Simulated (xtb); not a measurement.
xtb input (GFN2-xTB):

```bash
xtb mol.xyz --gfn 2 --sp --chrg 0 --uhf 2
```
mol.xyz:
```
2

P     -0.00000000    -0.00000000    -1.03508465
P      0.00000000     0.00000000     1.03508465
```

Output:

```
           -------------------------------------------------
          |                Calculation Setup                |
           -------------------------------------------------

           -------------------------------------------------
          |                 G F N 2 - x T B                 |
           -------------------------------------------------

        Reference                      10.1021/acs.jctc.8b01176
      * Hamiltonian:
        H0-scaling (s, p, d)           1.850000    2.230000    2.230000
        zeta-weighting                 0.500000
      * Dispersion:
        s8                             2.700000
        a1                             0.520000
        a2                             5.000000
        s9                             5.000000
      * Repulsion:
        kExp                           1.500000    1.000000
        rExp                           1.000000
      * Coulomb:
        alpha                          2.000000
        third order                    shell-resolved
        anisotropic                    true
        a3                             3.000000
        a5                             4.000000
        cn-shift                       1.200000
        cn-exp                         4.000000
        max-rad                        5.000000

          ...................................................
          :                      SETUP                      :
          :.................................................:
          :  # basis functions                  20          :
          :  # atomic orbitals                  18          :
          :  # shells                            6          :
          :  # electrons                        10          :
          :  max. iterations                   250          :
          :  Hamiltonian                  GFN2-xTB          :
          :  restarted?                      false          :
          :  GBSA solvation                  false          :
          :  PC potential                    false          :
          :  electronic temp.          300.0000000     K    :
          :  accuracy                    1.0000000          :
          :  -> integral cutoff          0.2500000E+02      :
          :  -> integral neglect         0.1000000E-07      :
          :  -> SCF convergence          0.1000000E-05 Eh   :
          :  -> wf. convergence          0.1000000E-03 e    :
          :  Broyden damping             0.4000000          :
          :  net charge                          0          :
          :  unpaired electrons                  2          :
          ...................................................

 iter      E             dE          RMSdq      gap      omega  full diag
   1     -4.9369370 -0.493694E+01  0.169E+01    0.00       0.0  T
   2     -4.9373955 -0.458432E-03  0.987E+00    0.00       1.0  T
   3     -4.9375242 -0.128787E-03  0.951E-01    0.00       1.0  T
   4     -4.9375245 -0.264937E-06  0.337E-01    0.00       1.0  T
   5     -4.9375248 -0.286292E-06  0.153E-02    0.00       4.6  T
   6     -4.9375248 -0.514661E-08  0.159E-03    0.00      44.4  T
   7     -4.9375248 -0.597735E-10  0.650E-04    0.00     108.8  T
   8     -4.9375248 -0.170841E-10  0.173E-05    0.00    4081.0  T

   *** convergence criteria satisfied after 8 iterations ***

         #    Occupation            Energy/Eh            Energy/eV
      -------------------------------------------------------------
         1        2.0000           -0.6696998             -18.2235
         2        2.0000           -0.6033078             -16.4168
         3        2.0000           -0.4082946             -11.1103
         4        1.5000           -0.3866373             -10.5209
         5        1.5000           -0.3866373             -10.5209
         6        0.5000           -0.3129179              -8.5149 (HOMO)
         7        0.5000           -0.3129179              -8.5149 (LUMO)
         8                         -0.1714498              -4.6654
         9                         -0.0237021              -0.6450
        10                         -0.0237021              -0.6450
        11                          0.0196073               0.5335
       ...                                ...                  ...
        18                          0.9089376              24.7335
      -------------------------------------------------------------
                  HL-Gap            0.0000000 Eh            0.0000 eV
             Fermi-level           -0.3497776 Eh           -9.5179 eV

 transition dipole moment (au) for excitation:           5           6
     X       Y       Z
  -0.0000  -0.0000   1.9601  total (au/Debye):    1.960   4.982
 dE (eV)             :    2.006
 oscillator strength :  0.26704E+00

 SCC (total)                   0 d,  0 h,  0 min,  0.005 sec
 SCC setup                      ...        0 min,  0.000 sec (  4.717%)
 Dispersion                     ...        0 min,  0.000 sec (  0.844%)
 classical contributions        ...        0 min,  0.000 sec (  0.452%)
 integral evaluation            ...        0 min,  0.001 sec ( 15.698%)
 iterations                     ...        0 min,  0.002 sec ( 40.099%)
 molecular gradient             ...        0 min,  0.001 sec ( 14.801%)
 printout                       ...        0 min,  0.001 sec ( 22.981%)

         :::::::::::::::::::::::::::::::::::::::::::::::::::::
         ::                     SUMMARY                     ::
         :::::::::::::::::::::::::::::::::::::::::::::::::::::
         :: total energy              -4.923278361860 Eh    ::
         :: gradient norm              0.017733023148 Eh/a0 ::
         :: HOMO-LUMO gap              0.000000000000 eV    ::
         ::.................................................::
         :: SCC energy                -4.937524802446 Eh    ::
         :: -> isotropic ES           -0.000497714225 Eh    ::
         :: -> anisotropic ES          0.000116292196 Eh    ::
         :: -> anisotropic XC          0.001345497222 Eh    ::
         :: -> dispersion             -0.001110099530 Eh    ::
         :: repulsion energy           0.014246440586 Eh    ::
         :: add. restraining           0.000000000000 Eh    ::
         :: total charge               0.000000000126 e     ::
         :::::::::::::::::::::::::::::::::::::::::::::::::::::

           -------------------------------------------------
          |                Property Printout                |
           -------------------------------------------------

    * Orbital Energies and Occupations

         #    Occupation            Energy/Eh            Energy/eV
      -------------------------------------------------------------
         1        2.0000           -0.6696998             -18.2235
         2        2.0000           -0.6033078             -16.4168
         3        2.0000           -0.4082946             -11.1103
         4        1.5000           -0.3866373             -10.5209
         5        1.5000           -0.3866373             -10.5209
         6        0.5000           -0.3129179              -8.5149 (HOMO)
         7        0.5000           -0.3129179              -8.5149 (LUMO)
         8                         -0.1714498              -4.6654
         9                         -0.0237021              -0.6450
        10                         -0.0237021              -0.6450
        11                          0.0196073               0.5335
        12                          0.0196073               0.5335
        13                          0.0196633               0.5351
        14                          0.0196633               0.5351
        15                          0.1072014               2.9171
        16                          0.1864907               5.0747
        17                          0.1864907               5.0747
Note: The following floating-point exceptions are signalling: IEEE_DENORMAL
normal termination of xtb
        18                          0.9089376              24.7335
      -------------------------------------------------------------
                  HL-Gap            0.0000000 Eh            0.0000 eV
             Fermi-level           -0.3497776 Eh           -9.5179 eV

     #   Z          covCN         q      C6AA      α(0)
     1  15 P        0.980     0.000   187.059    25.419
     2  15 P        0.980     0.000   187.059    25.419

 Mol. C6AA /au·bohr⁶  :        748.235921
 Mol. C8AA /au·bohr⁸  :      41452.071550
 Mol. α(0) /au        :         50.838490

Wiberg/Mayer (AO) data.
largest (>0.10) Wiberg bond orders for each atom

 ---------------------------------------------------------------------------
     #   Z sym  total        # sym  WBO       # sym  WBO       # sym  WBO
 ---------------------------------------------------------------------------
     1  15 P    1.749 --     2 P    1.749
     2  15 P    1.749 --     1 P    1.749
 ---------------------------------------------------------------------------

Topologies differ in total number of bonds
Writing topology from bond orders to xtbtopo.mol

molecular dipole:
                 x           y           z       tot (Debye)
 q only:        0.000       0.000      -0.000
   full:        0.000       0.000      -0.000       0.000
molecular quadrupole (traceless):
                xx          xy          yy          xz          yz          zz
 q only:       -0.000       0.000      -0.000       0.000       0.000       0.000
  q+dip:        0.283       0.000       0.283       0.000      -0.000      -0.565
   full:        1.426       0.000       1.426      -0.000      -0.000      -2.852

           -------------------------------------------------
          | TOTAL ENERGY               -4.923278361860 Eh   |
          | GRADIENT NORM               0.017733023148 Eh/α |
          | HOMO-LUMO GAP               0.000000000000 eV   |
           -------------------------------------------------

------------------------------------------------------------------------
------------------------------------------------------------------------
 total:
 SCF:
```
